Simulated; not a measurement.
# AlPH (quartet): one geometry, many settings at scale of all distances = 1.285

What do other methods and options give for AlPH (quartet) at this geometry, and how long do they take?

Computed with an electronic-structure code, Gaussian basis. Level: the settings change from run to run.

10 further runs of the same task are left out: 7 that didn't finish, 3 set aside as unsound or not needed.

## Step 1: The system

The geometry derives from a PBE0/def2-TZVP stationary point (not a proven minimum). All distances are scaled together.

3 atoms, charge 0, spin multiplicity 4.

Atoms are counted from 1 here; the program's logs count them from 0.

No contacts short enough for the rule that draws bonds.

## Step 2: CASCI(3,4)/def2-SVP

in.yaml

```yaml
crystal:
  periodic: [false, false, false]
  atoms:
    - {symbol: Al, position_ang: [0.000000, 0.044773, 1.671222]}
    - {symbol: P, position_ang: [0.000000, -0.094633, -1.398924]}
    - {symbol: H, position_ang: [0.000000, 1.709523, -1.748304]}
basis:
  gaussian: {orbitals: def2-SVP, point_charges: [{charge: -1.00, position_ang: [2.787, -0.350, -0.260]}]}
magnetization: {spin_polarized: false, initial_magnetization: 3}
correlation: {active_space: {window: {electrons: 3, orbitals: 4}, fixed_orbitals: true}}
scf: {lower_state_search: off}
```

On the command line:

```bash
$ dft run in.yaml --threads 1 --pin off --events-out ev --progress --plain --max-ram 2393MiB
```

The log of the run:

```text
Functional definition: HF
  name "HF"
  cite "Fock, Z. Phys. 61, 126 (1930) doi:10.1007/BF01340294"
  parent pbe
  exchange = exact_x
  correlation = 0
these checks for a lower state are left out or cut short: stability, starts, cluster_reference, orbital_swaps, neighbouring_geometries, increment
372 factors; integrals over basis functions are off by at most 1.1e-3 eV
mean field evaluation 1: about -15861.7862 eV, gradient 6.9e0 eV
mean field evaluation 2: about -15861.7906 eV, gradient 6.9e0 eV
mean field evaluation 4: about -15862.6238 eV, gradient 9.5e-1 eV
mean field evaluation 8: about -15862.6414 eV, gradient 1.4e-2 eV
mean field -15862.64139542 eV, -582.9413191970 hartree, gradient 1.3e-6 eV, S^2 3.750000; 0 other end points of the search recorded, 0 dependent functions left out
reference -15862.64139542 eV, -582.9413191970 hartree; 16, 13 occupied and 25, 28 virtual orbitals, 372 factors
state -15862.64139542 eV, -582.9413191970 hartree
Total energy: -15862.64139542 eV, -582.9413191970 hartree
Checks for a lower state left out: stability, starts, cluster_reference, orbital_swaps, neighbouring_geometries, increment
```

It took 0.18 s on 1 thread of Arm Neoverse V1, shared host.

From the report: 4 determinants; active occupations 1.00, 1.00, 1.00, 0.00. With so small a space the active step adds no correlation: the energy is the mean field's.

## Step 3: CASCI(3,7)/6-31G

in.yaml

```yaml
crystal:
  periodic: [false, false, false]
  atoms:
    - {symbol: Al, position_ang: [0.000000, 0.044773, 1.671222]}
    - {symbol: P, position_ang: [0.000000, -0.094633, -1.398924]}
    - {symbol: H, position_ang: [0.000000, 1.709523, -1.748304]}
basis:
  gaussian: {orbitals: 6-31G}
magnetization: {spin_polarized: false, initial_magnetization: 3}
correlation: {active_space: {window: {electrons: 3, orbitals: 7}, fixed_orbitals: true, states: [{multiplicity: 4, weights: [0.5, 1, 0.5]}]}}
scf: {lower_state_search: off}
```

Same command.

The log of the run, shortened:

```text
Functional definition: HF
  name "HF"
  cite "Fock, Z. Phys. 61, 126 (1930) doi:10.1007/BF01340294"
  parent pbe
[...]
557 factors; integrals over basis functions are off by at most 1.1e-7 eV
[...]
mean field -15865.80153451 eV, -583.0574521666 hartree, gradient 2.4e-6 eV, S^2 3.750000; 0 other end points of the search recorded, 0 dependent functions left out
reference -15865.80153451 eV, -583.0574521666 hartree; 16, 13 occupied and 12, 15 virtual orbitals, 557 factors
state -15865.80709743 eV, -583.0576566003 hartree
state -15865.48716831 eV, -583.0458994220 hartree
state -15864.44134995 eV, -583.0074663063 hartree
Total energy: -15865.30569600 eV, -583.0392304376 hartree
Checks for a lower state left out: stability, starts, cluster_reference, orbital_swaps, neighbouring_geometries, increment
```

It took 0.27 s on 1 thread of Arm Neoverse V1, shared host.

From the report: 20 determinants; active occupations (of the averaged states) 1.00, 1.00, 0.50, 0.25, 0.25, 0.00, 0.00.

## Step 4: CASCI(3,4)/6-31G

in.yaml

```yaml
crystal:
  periodic: [false, false, false]
  atoms:
    - {symbol: Al, position_ang: [0.000000, 0.044773, 1.671222]}
    - {symbol: P, position_ang: [0.000000, -0.094633, -1.398924]}
    - {symbol: H, position_ang: [0.000000, 1.709523, -1.748304]}
basis:
  gaussian: {orbitals: 6-31G}
magnetization: {spin_polarized: false, initial_magnetization: 3}
hamiltonian: {pseudopotentials: {relativity: none}}
correlation: {active_space: {window: {electrons: 3, orbitals: 4}, fixed_orbitals: true, states: [{multiplicity: 4, weights: [0.5, 1, 0.5]}]}}
output: {forces: true}
```

The command is unchanged.

The log of the run, shortened:

```text
Functional definition: HF
  name "HF"
  cite "Fock, Z. Phys. 61, 126 (1930) doi:10.1007/BF01340294"
  parent pbe
[...]
557 factors; integrals over basis functions are off by at most 1.1e-7 eV
[...]
mean field -15865.80153451 eV, -583.0574521666 hartree, gradient 2.4e-6 eV, S^2 3.750000; 9 other end points of the search recorded, 0 dependent functions left out
reference -15865.80153451 eV, -583.0574521666 hartree; 16, 13 occupied and 12, 15 virtual orbitals, 557 factors
state -15865.80153451 eV, -583.0574521666 hartree
state -15865.48637198 eV, -583.0458701575 hartree
state -15858.89386879 eV, -582.8036001336 hartree
[...]
Total energy: -15863.91703682 eV, -582.9881981538 hartree
Atom 0 at     0.000000     0.044773     1.671222 Å, force    -0.000000     0.013533    -0.133885 eV/Å
Atom 1 at     0.000000    -0.094633    -1.398924 Å, force    -0.000000     3.316909    -0.544438 eV/Å
Atom 2 at     0.000000     1.709523    -1.748304 Å, force     0.000000    -3.330441     0.678323 eV/Å
Dipole moment:    -0.000000     0.030157    -0.449156 e Å
```

It took 0.9 s on 1 thread of Arm Neoverse V1, shared host.

From the report: 2 determinants; active occupations (of the averaged states) 1.00, 0.75, 0.75, 0.50.

## Step 5: BCCD on UHF/6-31G

in.yaml

```yaml
crystal:
  periodic: [false, false, false]
  atoms:
    - {symbol: Al, position_ang: [0.000000, 0.044773, 1.671222]}
    - {symbol: P, position_ang: [0.000000, -0.094633, -1.398924]}
    - {symbol: H, position_ang: [0.000000, 1.709523, -1.748304]}
basis:
  gaussian: {orbitals: 6-31G}
magnetization: {spin_polarized: true, initial_magnetization: 3}
correlation: {method: bccd, electrons: outside_noble_gas}
accuracy: high
```

Same command.

The log of the run, shortened:

```text
Functional definition: HF
  name "HF"
  cite "Fock, Z. Phys. 61, 126 (1930) doi:10.1007/BF01340294"
  parent pbe
[...]
575 factors; integrals over basis functions are off by at most 4.0e-9 eV
[...]
mean field -15866.02153924 eV, -583.0655371914 hartree, gradient 2.6e-8 eV, S^2 3.966747; 15 other end points of the search recorded, 0 dependent functions left out
determinant -15866.02153924 eV, -583.0655371914 hartree, with singles and doubles -15868.25850722 eV, -583.1477442485 hartree
determinant -15866.00374859 eV, -583.0648833970 hartree, with singles and doubles -15868.20042957 eV, -583.1456099340 hartree
determinant -15865.02924163 eV, -583.0290709268 hartree, with singles and doubles -15867.29049133 eV, -583.1121703207 hartree
determinant -15863.28864030 eV, -582.9651050080 hartree, with singles and doubles -15865.21432403 eV, -583.0358725796 hartree
determinant -15863.15882022 eV, -582.9603342078 hartree, with singles and doubles -15864.83455120 eV, -583.0219161855 hartree
determinant -15866.02153924 eV, -583.0655371914 hartree, with singles and doubles -15868.26324290 eV, -583.1479182815 hartree
determinant -15866.00374859 eV, -583.0648833970 hartree, with singles and doubles -15868.20581413 eV, -583.1458078130 hartree
10 core orbitals not correlated: weight in the atoms' cores, before any rotation towards them, 1.000 or more for the frozen orbitals, at most 0.000 for the correlated occupied ones
reference -15866.02153924 eV, -583.0655371914 hartree; 6, 3 occupied and 12, 15 virtual orbitals, 575 factors
second order -1.32499843 eV of doubles, -0.00000000 eV of singles
cycle   1  -2.26691869 eV  change   -2.5e-2 eV  update   1.8e-2
[...]
cycle  32  -2.24109098 eV  change   2.5e-10 eV  update  2.4e-10
Total energy: -15868.26263022 eV, -583.1478957657 hartree
```

It took 3.6 s on 1 thread of Arm Neoverse V1, shared host.

From the report: ⟨S²⟩ of the determinant 3.967 (pure quartet: 3.75); correlation -2.2411 eV; largest double amplitude 0.10.

## Step 6: MRCISD+Q(9,6)/STO-3G

in.yaml

```yaml
crystal:
  periodic: [false, false, false]
  atoms:
    - {symbol: Al, position_ang: [0.000000, 0.044773, 1.671222]}
    - {symbol: P, position_ang: [0.000000, -0.094633, -1.398924]}
    - {symbol: H, position_ang: [0.000000, 1.709523, -1.748304]}
basis:
  gaussian: {orbitals: STO-3G}
magnetization: {spin_polarized: false, initial_magnetization: 3}
hamiltonian: {pseudopotentials: {relativity: scalar}}
correlation: {method: fic_mrcisd_q, electrons: outside_noble_gas, active_space: {window: {electrons: 9, orbitals: 6}}}
```

Launched as before.

The log of the run, shortened:

```text
Functional definition: HF
  name "HF"
  cite "Fock, Z. Phys. 61, 126 (1930) doi:10.1007/BF01340294"
  parent pbe
[...]
197 factors; integrals over basis functions are off by at most 4.6e-5 eV
[...]
mean field -15706.43313989 eV, -577.2007716881 hartree, gradient 1.1e-6 eV, S^2 3.750000; 12 other end points of the search recorded, 0 dependent functions left out
reference -15706.43313989 eV, -577.2007716881 hartree; 16, 13 occupied and 3, 6 virtual orbitals, 197 factors
state -15706.43331351 eV, -577.2007780688 hartree
contracted CI cycle   1: correlation 0.00000000 eV, 0.0000000000 hartree, residual 6.38e0 eV
contracted CI cycle   2: correlation -1.81994355 eV, -0.0668816919 hartree, residual 1.59e0 eV
contracted CI cycle   3: correlation -1.92959182 eV, -0.0709111913 hartree, residual 4.86e-1 eV
contracted CI cycle   4: correlation -1.93976144 eV, -0.0712849179 hartree, residual 1.41e-1 eV
contracted CI cycle   5: correlation -1.94076429 eV, -0.0713217720 hartree, residual 4.43e-2 eV
contracted CI cycle   6: correlation -1.94085705 eV, -0.0713251811 hartree, residual 1.26e-2 eV
contracted CI cycle   7: correlation -1.94086332 eV, -0.0713254115 hartree, residual 4.49e-3 eV
contracted CI cycle   8: correlation -1.94086472 eV, -0.0713254630 hartree, residual 2.73e-3 eV
contracted CI cycle   9: correlation -1.94086514 eV, -0.0713254782 hartree, residual 1.22e-3 eV
state -15706.43331351 eV, -577.2007780688 hartree; corrected -15708.57875462 eV, -577.2796215753 hartree
Total energy: -15708.57875462 eV, -577.2796215753 hartree
Relativity: scalar
```

Wall time 0.72 s (1 thread of Arm Neoverse V1, shared host).

From the report: 10 determinants; active occupations 2.00, 2.00, 2.00, 1.00, 1.00, 1.00.

## Step 7: BCCD on ROHF/STO-3G

in.yaml

```yaml
crystal:
  periodic: [false, false, false]
  atoms:
    - {symbol: Al, position_ang: [0.000000, 0.044773, 1.671222]}
    - {symbol: P, position_ang: [0.000000, -0.094633, -1.398924]}
    - {symbol: H, position_ang: [0.000000, 1.709523, -1.748304]}
basis:
  gaussian: {orbitals: STO-3G}
magnetization: {spin_polarized: false, initial_magnetization: 3}
correlation: {method: bccd, electrons: outside_noble_gas, diis_vectors: 1}
scf: {lower_state_search: off}
output: {forces: true}
```

Launched as before.

The log of the run, shortened:

```text
Functional definition: HF
  name "HF"
  cite "Fock, Z. Phys. 61, 126 (1930) doi:10.1007/BF01340294"
  parent pbe
[...]
197 factors; integrals over basis functions are off by at most 4.6e-5 eV
[...]
mean field -15680.12018685 eV, -576.2337884995 hartree, gradient 1.0e-6 eV, S^2 3.750000; 1 other end points of the search recorded, 0 dependent functions left out
10 core orbitals not correlated: weight in the atoms' cores, before any rotation towards them, 1.000 or more for the frozen orbitals, at most 0.000 for the correlated occupied ones
reference -15680.12018685 eV, -576.2337884995 hartree; 6, 3 occupied and 3, 6 virtual orbitals, 197 factors
second order -1.11112917 eV of doubles, -0.03429989 eV of singles
cycle   1  -1.65387833 eV  change   -5.1e-1 eV  update   8.3e-2
[...]
cycle   9  -2.03443606 eV  change   -4.0e-9 eV  update   6.5e-9
[...]
Total energy: -15682.15462291 eV, -576.3085526459 hartree
Atom 0 at     0.000000     0.044773     1.671222 Å, force    -0.000000    -0.018406    -0.363178 eV/Å
Atom 1 at     0.000000    -0.094633    -1.398924 Å, force     0.000000     4.038686    -0.412102 eV/Å
Atom 2 at     0.000000     1.709523    -1.748304 Å, force    -0.000000    -4.020279     0.775280 eV/Å
Dipole moment:     0.000000    -0.070735     0.021139 e Å
Checks for a lower state left out: starts, cluster_reference, orbital_swaps, neighbouring_geometries, increment
```

It took 0.57 s on 1 thread of Arm Neoverse V1, shared host.

From the report: correlation -2.0344 eV; largest double amplitude 0.20.

## Step 8: BCCD(T) on ROHF/STO-3G

in.yaml

```yaml
crystal:
  periodic: [false, false, false]
  atoms:
    - {symbol: Al, position_ang: [0.000000, 0.044773, 1.671222]}
    - {symbol: P, position_ang: [0.000000, -0.094633, -1.398924]}
    - {symbol: H, position_ang: [0.000000, 1.709523, -1.748304]}
basis:
  gaussian: {orbitals: STO-3G, fitting: {mean_field: def2-universal-jkfit}}
magnetization: {spin_polarized: false, initial_magnetization: 3}
hamiltonian: {pseudopotentials: {relativity: scalar}}
correlation: {method: bccd_t, electrons: all}
scf: {lower_state_search: light}
output: {forces: true}
```

Same command.

The log of the run, shortened:

```text
Functional definition: HF
  name "HF"
  cite "Fock, Z. Phys. 61, 126 (1930) doi:10.1007/BF01340294"
  parent pbe
[...]
274 factors; integrals over basis functions are off by at most 8.1e-3 eV
[...]
mean field -15706.44555319 eV, -577.2012278686 hartree, gradient 1.1e-6 eV, S^2 3.750000; 13 other end points of the search recorded, 0 dependent functions left out
[...]
determinant -15706.44555319 eV, -577.2012278686 hartree, with singles and doubles -15708.63740002 eV, -577.2817767540 hartree
determinant -15706.43036778 eV, -577.2006698151 hartree, with singles and doubles -15708.61970916 eV, -577.2811266268 hartree
determinant -15705.78046475 eV, -577.1767863192 hartree, with singles and doubles -15707.93632965 eV, -577.2560128929 hartree
determinant -15706.44555319 eV, -577.2012278686 hartree, with singles and doubles -15708.63938594 eV, -577.2818497349 hartree
determinant -15706.43036778 eV, -577.2006698151 hartree, with singles and doubles -15708.62416993 eV, -577.2812905571 hartree
reference -15706.44555319 eV, -577.2012278686 hartree; 16, 13 occupied and 3, 6 virtual orbitals, 274 factors
second order -1.28104294 eV of doubles, -0.03425491 eV of singles
cycle   1  -2.20276621 eV  change   -8.9e-3 eV  update   9.1e-3
[...]
cycle   5  -2.19308208 eV  change   -3.3e-9 eV  update   4.8e-9
perturbative correction -0.00830944 eV, -0.0003053663 hartree
[...]
Total energy: -15708.64694471 eV, -577.2821275149 hartree
Relativity: scalar
Atom 0 at     0.000000     0.044773     1.671222 Å, force     0.000000    -0.019582    -0.369679 eV/Å
Atom 1 at     0.000000    -0.094633    -1.398924 Å, force     0.000000     4.022162    -0.400674 eV/Å
Atom 2 at     0.000000     1.709523    -1.748304 Å, force    -0.000000    -4.002579     0.770352 eV/Å
Dipole moment:    -0.000000    -0.071575     0.021814 e Å
```

Run time: 4.3 s. Hardware: 1 thread of Arm Neoverse V1, shared host.

From the report: correlation -2.2014 eV; largest double amplitude 0.20.

## Step 9: CCSDT on ROHF/STO-3G

in.yaml

```yaml
crystal:
  periodic: [false, false, false]
  atoms:
    - {symbol: Al, position_ang: [0.000000, 0.044773, 1.671222]}
    - {symbol: P, position_ang: [0.000000, -0.094633, -1.398924]}
    - {symbol: H, position_ang: [0.000000, 1.709523, -1.748304]}
basis:
  gaussian: {orbitals: STO-3G, fitting: {mean_field: def2-universal-jkfit}, point_charges: [{charge: -0.50, position_ang: [2.530, -0.533, 0.586]}]}
magnetization: {spin_polarized: false, initial_magnetization: 3}
correlation: {method: ccsdt, electrons: outside_noble_gas}
output: {forces: true}
```

Same command.

The log of the run, shortened:

```text
Functional definition: HF
  name "HF"
  cite "Fock, Z. Phys. 61, 126 (1930) doi:10.1007/BF01340294"
  parent pbe
[...]
274 factors; integrals over basis functions are off by at most 8.1e-3 eV
[...]
mean field -15680.33902489 eV, -576.2418306491 hartree, gradient 7.5e-7 eV, S^2 3.750000; 11 other end points of the search recorded, 0 dependent functions left out
[...]
determinant -15680.33902489 eV, -576.2418306491 hartree, with singles and doubles -15682.34558741 eV, -576.3155704615 hartree
determinant -15680.10856166 eV, -576.2333612818 hartree, with singles and doubles -15682.11615601 eV, -576.3071390133 hartree
determinant -15679.61412194 eV, -576.2151909571 hartree, with singles and doubles -15681.58964346 eV, -576.2877900340 hartree
determinant -15680.33902489 eV, -576.2418306491 hartree, with singles and doubles -15682.34738223 eV, -576.3156364201 hartree
determinant -15680.10856166 eV, -576.2333612818 hartree, with singles and doubles -15682.12249241 eV, -576.3073718716 hartree
10 core orbitals not correlated: weight in the atoms' cores, before any rotation towards them, 1.000 or more for the frozen orbitals, at most 0.000 for the correlated occupied ones
reference -15680.33902489 eV, -576.2418306491 hartree; 6, 3 occupied and 3, 6 virtual orbitals, 274 factors
second order -1.10073237 eV of doubles, -0.03343536 eV of singles
cycle   1  -1.60914856 eV  change   -4.7e-1 eV  update   8.1e-2
[...]
cycle  39  -2.01275816 eV  change    4.6e-8 eV  update   9.4e-8
[...]
Total energy: -15682.35178305 eV, -576.3157981472 hartree
Atom 0 at     0.000000     0.044773     1.671222 Å, force     0.148331    -0.060018    -0.489772 eV/Å
Atom 1 at     0.000000    -0.094633    -1.398924 Å, force     0.016091     3.977221    -0.315346 eV/Å
Atom 2 at     0.000000     1.709523    -1.748304 Å, force     0.006825    -3.959914     0.760413 eV/Å
Dipole moment:     0.113829    -0.118076     0.039946 e Å
```

Wall time 1.9 s (1 thread of Arm Neoverse V1, shared host).

From the report: correlation -2.0128 eV; T1 0.027; largest double amplitude 0.18.

## Step 10: CCSDT(Q) on UHF/6-31G

in.yaml

```yaml
crystal:
  periodic: [false, false, false]
  atoms:
    - {symbol: Al, position_ang: [0.000000, 0.044773, 1.671222]}
    - {symbol: P, position_ang: [0.000000, -0.094633, -1.398924]}
    - {symbol: H, position_ang: [0.000000, 1.709523, -1.748304]}
basis:
  gaussian: {orbitals: 6-31G}
magnetization: {spin_polarized: true, initial_magnetization: 3}
correlation: {method: ccsdt_q, electrons: outside_noble_gas}
accuracy: high
output: {forces: true}
```

Same command.

The log of the run, shortened:

```text
Functional definition: HF
  name "HF"
  cite "Fock, Z. Phys. 61, 126 (1930) doi:10.1007/BF01340294"
  parent pbe
[...]
575 factors; integrals over basis functions are off by at most 4.0e-9 eV
[...]
mean field -15866.02153924 eV, -583.0655371914 hartree, gradient 2.6e-8 eV, S^2 3.966747; 15 other end points of the search recorded, 0 dependent functions left out
determinant -15866.02153924 eV, -583.0655371914 hartree, with singles and doubles -15868.25850722 eV, -583.1477442485 hartree
determinant -15866.00374859 eV, -583.0648833970 hartree, with singles and doubles -15868.20042957 eV, -583.1456099340 hartree
determinant -15865.02924163 eV, -583.0290709268 hartree, with singles and doubles -15867.29049133 eV, -583.1121703207 hartree
determinant -15863.28864030 eV, -582.9651050080 hartree, with singles and doubles -15865.21432403 eV, -583.0358725796 hartree
[...]
10 core orbitals not correlated: weight in the atoms' cores, before any rotation towards them, 1.000 or more for the frozen orbitals, at most 0.000 for the correlated occupied ones
reference -15866.02153924 eV, -583.0655371914 hartree; 6, 3 occupied and 12, 15 virtual orbitals, 575 factors
second order -1.32499843 eV of doubles, -0.00000000 eV of singles
cycle   1  -1.75001988 eV  change   -4.3e-1 eV  update   8.5e-2
[...]
cycle  37  -2.28901012 eV  change  -4.8e-10 eV  update  7.8e-10
perturbative correction -0.00245496 eV, -0.0000902182 hartree
[...]
Total energy: -15868.31300432 eV, -583.1497469800 hartree
Atom 0 at     0.000000     0.044773     1.671222 Å, force     0.000000    -0.037096    -0.079035 eV/Å
Atom 1 at     0.000000    -0.094633    -1.398924 Å, force    -0.000000     2.300542    -0.302269 eV/Å
Atom 2 at     0.000000     1.709523    -1.748304 Å, force     0.000000    -2.263446     0.381304 eV/Å
Dipole moment:     0.000000     0.019973    -0.063825 e Å
```

Run time: 18 s. Hardware: 1 thread of Arm Neoverse V1, shared host.

From the report: ⟨S²⟩ of the determinant 3.967 (pure quartet: 3.75); correlation -2.2915 eV; T1 0.049; largest double amplitude 0.11.

## Step 11: All runs side by side

Where basis and cores are those of an earlier FCI/6-31G run (-15868.3140 eV), and the state is the same kind, the miss against it is given.

```csv
level,correlated,functions,energy (eV),from FCI (meV),time
"CASCI(3,4)/def2-SVP (beside a point charge)",,41,-15862.6414,,0.18 s
"CASCI(3,7)/6-31G (mean of several states)",,28,-15865.3057,,0.27 s
"CASCI(3,4)/6-31G (mean of several states)",,28,-15863.9170,,0.9 s
BCCD on UHF/6-31G,outside noble gas,28,-15868.2626,51.3,3.6 s
"MRCISD+Q(9,6)/STO-3G (relativity set)",outside noble gas,19,-15708.5788,,0.72 s
BCCD on ROHF/STO-3G,outside noble gas,19,-15682.1546,,0.57 s
BCCD(T) on ROHF/STO-3G (relativity set),all,19,-15708.6469,,4.3 s
CCSDT on ROHF/STO-3G (beside a point charge),outside noble gas,19,-15682.3518,,1.9 s
CCSDT(Q) on UHF/6-31G,outside noble gas,28,-15868.3130,1.0,18 s
```

## Step 12: Results

| quantity | value |
| --- | --- |
| runs | 9 |
| quickest | CASCI(3,4)/def2-SVP (beside a point charge), 0.18 s |
| slowest | CCSDT(Q) on UHF/6-31G, 18 s |

Total energies in different bases, with other cores or another treatment of relativity can't be set against each other. CCSDT(Q) on UHF/6-31G took 100 times as long as CASCI(3,4)/def2-SVP (beside a point charge); the jobs differ in more than the method. Among the correlated runs with a miss given, it spans +1 to +51 meV.
